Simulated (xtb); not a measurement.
xtb input (GFN2-xTB):

```bash
xtb mol.xyz --gfn 2 --ohess tight --chrg 0 --uhf 1
```
mol.xyz:
```
6

C     -0.14080993    -0.97688090    -0.09889264
S     -0.18218970    -0.20177735     1.56055579
C     -0.14813820     0.50613745    -0.16591095
H      0.73163787    -1.49833455    -0.41897731
H      0.74161431     1.03686198    -0.42527904
H     -1.06809005     1.06299110    -0.42362724
```

Output:

```
           -------------------------------------------------
          |                Calculation Setup                |
           -------------------------------------------------

           -------------------------------------------------
          |                 G F N 2 - x T B                 |
           -------------------------------------------------

        Reference                      10.1021/acs.jctc.8b01176
      * Hamiltonian:
        H0-scaling (s, p, d)           1.850000    2.230000    2.230000
        zeta-weighting                 0.500000
      * Dispersion:
        s8                             2.700000
        a1                             0.520000
        a2                             5.000000
        s9                             5.000000
      * Repulsion:
        kExp                           1.500000    1.000000
        rExp                           1.000000
      * Coulomb:
        alpha                          2.000000
        third order                    shell-resolved
        anisotropic                    true
        a3                             3.000000
        a5                             4.000000
        cn-shift                       1.200000
        cn-exp                         4.000000
        max-rad                        5.000000

          ...................................................
          :                      SETUP                      :
          :.................................................:
          :  # basis functions                  21          :
          :  # atomic orbitals                  20          :
          :  # shells                           10          :
          :  # electrons                        17          :
          :  max. iterations                   250          :
          :  Hamiltonian                  GFN2-xTB          :
          :  restarted?                      false          :
          :  GBSA solvation                  false          :
          :  PC potential                    false          :
          :  electronic temp.          300.0000000     K    :
          :  accuracy                    1.0000000          :
          :  -> integral cutoff          0.2500000E+02      :
          :  -> integral neglect         0.1000000E-07      :
          :  -> SCF convergence          0.1000000E-05 Eh   :
          :  -> wf. convergence          0.1000000E-03 e    :
          :  Broyden damping             0.4000000          :
          :  net charge                          0          :
          :  unpaired electrons                  1          :
          ...................................................

 iter      E             dE          RMSdq      gap      omega  full diag
   1     -9.0065713 -0.900657E+01  0.523E+00    3.28       0.0  T
   2     -9.0119210 -0.534974E-02  0.240E+00    3.22       1.0  T
   3     -9.0076615  0.425959E-02  0.264E+00    2.99       1.0  T
   4     -9.0229727 -0.153112E-01  0.677E-01    3.24       1.0  T
   5     -9.0234837 -0.510964E-03  0.393E-01    3.15       1.0  T
   6     -9.0236520 -0.168374E-03  0.656E-02    3.18       1.0  T
[...]
           -------------------------------------------------

      molecular mass/u    :       59.1100815
   center of mass at/Å    :       -0.1328725      -0.1927440       0.7444117
  moments of inertia/u·Å² :        0.1978745E+02   0.4275450E+02   0.5834595E+02
rotational constants/cm⁻¹ :        0.8519357E+00   0.3942891E+00   0.2889255E+00

 * 5 selected distances

     #   Z          #   Z                                           value/Å
     1   6 C        2  16 S                                       1.7150721 (max)
     1   6 C        3   6 C                                       1.4569050
     1   6 C        4   1 H                                       1.0720004 (min)
     3   6 C        5   1 H                                       1.0870849
     3   6 C        6   1 H                                       1.0826107

 * 3 distinct bonds (by element types)

   Z      Z             #   av. dist./Å        max./Å        min./Å
   1 H    6 C           3     1.0805653     1.0870849     1.0720004
   6 C    6 C           1     1.4569050     1.4569050     1.4569050
   6 C   16 S           1     1.7150721     1.7150721     1.7150721

           -------------------------------------------------
          |               Frequency Printout                |
           -------------------------------------------------
 projected vibrational frequencies (cm⁻¹)
eigval :       -0.00    -0.00    -0.00     0.00     0.00     0.00
eigval :      633.78   699.49   828.12   880.10   902.71  1009.08
eigval :     1044.85  1238.20  1431.59  2981.55  3042.84  3111.60
 reduced masses (amu)
   1: 12.45   2: 19.61   3: 12.23   4: 28.58   5: 25.31   6: 12.39   7: 17.02   8:  2.96
Molecule has no symmetry elements
It seems to be the C1 point group
   9: 12.74  10:  4.63  11:  3.32  12:  3.16  13:  3.79  14: 11.12  15:  2.62  16:  1.76
  17:  1.76  18:  1.87
 IR intensities (km·mol⁻¹)
   1:  1.01   2:  0.58   3:  0.85   4:  1.13   5:  0.02   6:  2.66   7:  6.34   8: 34.42
   9:  6.68  10:  2.19  11:  0.87  12:  8.78  13: 11.02  14: 17.13  15:  1.59  16: 23.38
  17:  6.90  18: 18.13
 Raman intensities (Ä⁴*amu⁻¹)
   1:  0.00   2:  0.00   3:  0.00   4:  0.00   5:  0.00   6:  0.00   7:  0.00   8:  0.00
   9:  0.00  10:  0.00  11:  0.00  12:  0.00  13:  0.00  14:  0.00  15:  0.00  16:  0.00
  17:  0.00  18:  0.00
 output can be read by thermo (or use thermo option).
 writing <g98.out> molden fake output.
 recommended (thermochemical) frequency scaling factor: 1.0
           -------------------------------------------------
          |             Thermodynamic Functions             |
           -------------------------------------------------

c1  symmetry found (for desy threshold:  0.10E+00) used in thermo

          ...................................................
          :                      SETUP                      :
          :.................................................:
          :  # frequencies                          12      :
          :  # imaginary freq.                       0      :
          :  linear?                             false      :
          :  only rotor calc.                    false      :
          :  symmetry                               c1      :
          :  rotational number                       1      :
          :  scaling factor                  1.0000000      :
          :  rotor cutoff                   50.0000000 cm⁻¹ :
          :  imag. cutoff                  -20.0000000 cm⁻¹ :
          :.................................................:

    mode    ω/cm⁻¹     T·S(HO)/kcal·mol⁻¹    T·S(FR)/kcal·mol⁻¹   T·S(vib)
   ------------------------------------------------------------------------
   ------------------------------------------------------------------------

   temp. (K)  partition function   enthalpy   heat capacity  entropy
                                   cal/mol     cal/K/mol   cal/K/mol   J/K/mol
 298.15  VIB   1.16                  329.393      4.396      1.396
         ROT  0.170E+05              888.752      2.981     22.335
         INT  0.196E+05             1218.146      7.377     23.731
         TR   0.440E+27             1481.254      4.968     38.133
         TOT                        2699.3996    12.3448    61.8649   258.8429

       T/K    H(0)-H(T)+PV         H(T)/Eh          T*S/Eh         G(T)/Eh
   ------------------------------------------------------------------------
    298.15    0.430177E-02    0.448621E-01    0.293940E-01    0.154680E-01
   ------------------------------------------------------------------------

         :::::::::::::::::::::::::::::::::::::::::::::::::::::
         ::                  THERMODYNAMIC                  ::
         :::::::::::::::::::::::::::::::::::::::::::::::::::::
         :: total free energy          -8.931320122093 Eh   ::
         ::.................................................::
         :: total energy               -8.946788147012 Eh   ::
         :: zero point energy           0.040560289468 Eh   ::
         :: G(RRHO) w/o ZPVE           -0.025092264549 Eh   ::
         :: G(RRHO) contrib.            0.015468024919 Eh   ::
         :::::::::::::::::::::::::::::::::::::::::::::::::::::

optimized geometry written to: xtbopt.xyz

           -------------------------------------------------
          | TOTAL ENERGY               -8.946788147012 Eh   |
          | TOTAL ENTHALPY             -8.901926090461 Eh   |
          | TOTAL FREE ENERGY          -8.931320122093 Eh   |
          | GRADIENT NORM               0.000163813135 Eh/α |
          | HOMO-LUMO GAP               2.858247027583 eV   |
           -------------------------------------------------

------------------------------------------------------------------------
------------------------------------------------------------------------
Note: The following floating-point exceptions are signalling: IEEE_DENORMAL
normal termination of xtb
 total:
 SCF:
 ANC optimizer:
 analytical hessian:
```
